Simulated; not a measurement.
# H₂F (doublet): correlated methods under varied settings at distance H1–H2 along a hydrogen transfer = 0.745 Å

What do other methods and options give for H₂F (doublet) at this geometry, and how long do they take?

Program: an electronic-structure code, Gaussian basis. Level of theory: the settings change from run to run. These are calculated values, not measurements.

8 further runs of the same task are left out: 1 for a mislabelled method, 6 that didn't finish, 1 set aside as unsound or not needed.

## (1) The system

The geometry derives from fragments relaxed apart (PBE0/def2-TZVP) and kept rigid, so it is no stationary point. A hydrogen atom is moved between rigid fragments.

3 atoms, charge 0, spin multiplicity 2.

Atoms are counted from 1 here; the program's logs count them from 0.

Bond lengths: H1–H2 0.745 Å.

Geometry (Å):

```xyz
3

H     0.00000    0.00000   -0.96033
H     0.00000    0.00000   -0.21533
F     0.00000    0.00000    1.17567
```

## (2) CASSCF(3,8)/6-31G

Contents of in.yaml:

```yaml
crystal:
  periodic: [false, false, false]
  atoms:
    - {symbol: H, position_ang: [0.000000, 0.000000, -0.960333]}
    - {symbol: H, position_ang: [0.000000, 0.000000, -0.215333]}
    - {symbol: F, position_ang: [0.000000, 0.000000, 1.175667]}
basis:
  gaussian: {orbitals: 6-31G}
magnetization: {spin_polarized: false, initial_magnetization: 1}
correlation: {active_space: {window: {electrons: 3, orbitals: 8}}}
output: {forces: true}
```

On the command line:

```bash
> dft run in.yaml --threads 1 --pin off --events-out ev --progress --plain --max-ram 2393MiB
```

Standard output:

```text
Functional definition: HF
  name "HF"
  cite "Fock, Z. Phys. 61, 126 (1930) doi:10.1007/BF01340294"
  parent pbe
  exchange = exact_x
  correlation = 0
139 factors; integrals over basis functions are off by at most 1.4e-3 eV
mean field evaluation 1: about -2730.5157 eV, gradient 2.0e1 eV
mean field evaluation 2: about -2730.5161 eV, gradient 2.0e1 eV
mean field evaluation 4: about -2733.0277 eV, gradient 7.7e0 eV
mean field evaluation 8: about -2733.5791 eV, gradient 4.8e-1 eV
mean field evaluation 16: about -2733.5825 eV, gradient 9.6e-7 eV
mean field evaluation 32: about -2733.5825 eV, gradient 7.3e-2 eV
mean field evaluation 64: about -2733.1024 eV, gradient 5.1e-6 eV
mean field -2733.58251206 eV, -100.4573044296 hartree, gradient 9.6e-7 eV, S^2 0.750000; 7 other end points of the search recorded, 0 dependent functions left out
reference -2733.58251206 eV, -100.4573044296 hartree; 6, 5 occupied and 7, 8 virtual orbitals, 139 factors
state -2734.42346438 eV, -100.4882088572 hartree
the calculation of the forces begins
Total energy: -2734.42346438 eV, -100.4882088572 hartree
Atom 0 at     0.000000     0.000000    -0.960333 Å, force    -0.000000     0.000000    -0.926762 eV/Å
Atom 1 at     0.000000     0.000000    -0.215333 Å, force     0.000000     0.000000    -0.805163 eV/Å
Atom 2 at     0.000000     0.000000     1.175667 Å, force    -0.000000    -0.000000     1.731924 eV/Å
Dipole moment:    -0.000000    -0.000000    -0.098032 e Å
```

Run time: 0.51 s. Hardware: 1 thread of Arm Neoverse V2, shared host.

From the report: 224 determinants; active occupations 1.97, 1.00, 0.03, 0.00, 0.00, 0.00, 0.00, 0.00.

## (3) NEVPT4(SD)(1,2)/STO-3G

Contents of in.yaml:

```yaml
crystal:
  periodic: [false, false, false]
  atoms:
    - {symbol: H, position_ang: [0.000000, 0.000000, -0.960333]}
    - {symbol: H, position_ang: [0.000000, 0.000000, -0.215333]}
    - {symbol: F, position_ang: [0.000000, 0.000000, 1.175667]}
basis:
  gaussian: {orbitals: STO-3G, point_charges: [{charge: -0.50, position_ang: [3.973, -0.686, 0.225]}]}
magnetization: {spin_polarized: false, initial_magnetization: 1}
correlation: {method: fic_nevpt4_sd, electrons: outside_noble_gas, active_space: {window: {electrons: 1, orbitals: 2}}}
```

Launched as before.

Standard output:

```text
Functional definition: HF
  name "HF"
  cite "Fock, Z. Phys. 61, 126 (1930) doi:10.1007/BF01340294"
  parent pbe
  exchange = exact_x
  correlation = 0
87 factors; integrals over basis functions are off by at most 1.8e-5 eV
mean field evaluation 1: about -2692.8647 eV, gradient 1.3e1 eV
mean field evaluation 2: about -2692.8998 eV, gradient 1.3e1 eV
mean field evaluation 4: about -2695.9681 eV, gradient 2.2e0 eV
mean field evaluation 8: about -2696.0219 eV, gradient 5.7e-2 eV
mean field evaluation 16: about -2696.0078 eV, gradient 8.1e-2 eV
mean field evaluation 32: about -2696.0047 eV, gradient 2.6e-1 eV
mean field evaluation 64: about -2696.0184 eV, gradient 4.2e-2 eV
mean field -2696.02211625 eV, -99.0769853428 hartree, gradient 3.9e-6 eV, S^2 0.750000; 8 other end points of the search recorded, 0 dependent functions left out
reference -2696.02211625 eV, -99.0769853428 hartree; 6, 5 occupied and 1, 2 virtual orbitals, 87 factors
state -2696.02211625 eV, -99.0769853428 hartree
state -2696.02211625 eV, -99.0769853428 hartree; corrected -2696.57335464 eV, -99.0972429798 hartree
Total energy: -2696.57335464 eV, -99.0972429798 hartree
```

Wall time 0.12 s (1 thread of Arm Neoverse V2, shared host).

From the report: 2 determinants; active occupations 1.00, 0.00.

## (4) NEVPT2(7,5)/6-31G

Contents of in.yaml:

```yaml
crystal:
  periodic: [false, false, false]
  atoms:
    - {symbol: H, position_ang: [0.000000, 0.000000, -0.960333]}
    - {symbol: H, position_ang: [0.000000, 0.000000, -0.215333]}
    - {symbol: F, position_ang: [0.000000, 0.000000, 1.175667]}
basis:
  gaussian: {orbitals: 6-31G}
magnetization: {spin_polarized: false, initial_magnetization: 1}
correlation: {method: sc_nevpt2, electrons: outside_noble_gas, active_space: {window: {electrons: 7, orbitals: 5}}}
output: {forces: true}
```

The command is unchanged.

Standard output, shortened:

```text
Functional definition: HF
  name "HF"
  cite "Fock, Z. Phys. 61, 126 (1930) doi:10.1007/BF01340294"
  parent pbe
[...]
139 factors; integrals over basis functions are off by at most 1.4e-3 eV
[...]
mean field -2733.58251206 eV, -100.4573044296 hartree, gradient 9.6e-7 eV, S^2 0.750000; 7 other end points of the search recorded, 0 dependent functions left out
reference -2733.58251206 eV, -100.4573044296 hartree; 6, 5 occupied and 7, 8 virtual orbitals, 139 factors
state -2734.21384831 eV, -100.4805056088 hartree
state -2734.21384831 eV, -100.4805056088 hartree; corrected -2736.55770756 eV, -100.5666408473 hartree
WARN: 1 active orbitals are nearly empty or full. The corrections depend on them more than the energy does, and are more stable in an active space without them
[...]
Total energy: -2736.55770756 eV, -100.5666408473 hartree
Atom 0 at     0.000000     0.000000    -0.960333 Å, force    -0.000000     0.000000    -1.436464 eV/Å
Atom 1 at     0.000000     0.000000    -0.215333 Å, force     0.000000     0.000000     0.643488 eV/Å
Atom 2 at     0.000000     0.000000     1.175667 Å, force    -0.000000    -0.000000     0.792976 eV/Å
Dipole moment:    -0.000000    -0.000000    -0.162375 e Å
```

It took 0.21 s on 1 thread of Arm Neoverse V2, shared host.

From the report: 28 determinants; active occupations 2.00, 2.00, 1.97, 1.00, 0.03. The report marks this result as in doubt.

## (5) CCSDT(Q) on UHF/6-31G

Contents of in.yaml:

```yaml
crystal:
  periodic: [false, false, false]
  atoms:
    - {symbol: H, position_ang: [0.000000, 0.000000, -0.960333]}
    - {symbol: H, position_ang: [0.000000, 0.000000, -0.215333]}
    - {symbol: F, position_ang: [0.000000, 0.000000, 1.175667]}
basis:
  gaussian: {orbitals: 6-31G, fitting: {mean_field: def2-universal-jkfit}}
magnetization: {spin_polarized: true, initial_magnetization: 1}
correlation: {method: ccsdt_q, electrons: outside_noble_gas}
scf: {lower_state_search: off}
```

Same command.

Standard output, shortened:

```text
Functional definition: HF
  name "HF"
  cite "Fock, Z. Phys. 61, 126 (1930) doi:10.1007/BF01340294"
  parent pbe
[...]
113 factors; integrals over basis functions are off by at most 4.4e-2 eV
[...]
mean field -2733.69307244 eV, -100.4613674485 hartree, gradient 1.7e-6 eV, S^2 0.765228; 0 other end points of the search recorded, 0 dependent functions left out
1 core orbitals not correlated: weight in the atoms' cores, before any rotation towards them, 1.000 or more for the frozen orbitals, at most 0.000 for the correlated occupied ones
reference -2733.69307244 eV, -100.4613674485 hartree; 5, 4 occupied and 7, 8 virtual orbitals, 113 factors
second order -2.82792960 eV of doubles, -0.00000000 eV of singles
cycle   1  -3.04085128 eV  change   -2.1e-1 eV  update   4.8e-2
[...]
cycle  14  -3.26111047 eV  change   -1.8e-7 eV  update   1.9e-7
perturbative correction -0.00396695 eV, -0.0001457827 hartree
Total energy: -2736.95814986 eV, -100.5813568304 hartree
Checks for a lower state left out: stability, starts, cluster_reference, orbital_swaps, neighbouring_geometries, increment
```

It took 1.8 s on 1 thread of Arm Neoverse V2, shared host.

From the report: ⟨S²⟩ of the determinant 0.765 (pure doublet: 0.75); correlation -3.2651 eV; T1 0.022; largest double amplitude 0.07.

## (6) All runs side by side

Where basis and cores are those of an earlier FCI/6-31G run (-2736.9587 eV), and the state is the same kind, the miss against it is given. † marks a result that the program doubts.

```tsv
level	correlated	functions	energy (eV)	from FCI (meV)	time
CASSCF(3,8)/6-31G		13	-2734.4235	2535.2	0.51 s
NEVPT4(SD)(1,2)/STO-3G (beside a point charge)	outside noble gas	7	-2696.5734		0.12 s
NEVPT2(7,5)/6-31G †	outside noble gas	13	-2736.5577	401.0	0.21 s
CCSDT(Q) on UHF/6-31G	outside noble gas	13	-2736.9581	0.6	1.8 s
```

## (7) Summary of results

| quantity | value |
| --- | --- |
| runs | 4 |
| quickest | NEVPT4(SD)(1,2)/STO-3G (beside a point charge), 0.12 s |
| slowest | CCSDT(Q) on UHF/6-31G, 1.8 s |

**Reading.** Total energies in different bases, with other cores or another treatment of relativity can't be set against each other. CCSDT(Q) on UHF/6-31G took 15 times as long as NEVPT4(SD)(1,2)/STO-3G (beside a point charge); the jobs differ in more than the method. Among the correlated runs with a miss given, it spans +1 to +401 meV. Hartree-Fock, CASSCF and CASCI lack dynamic correlation by design.
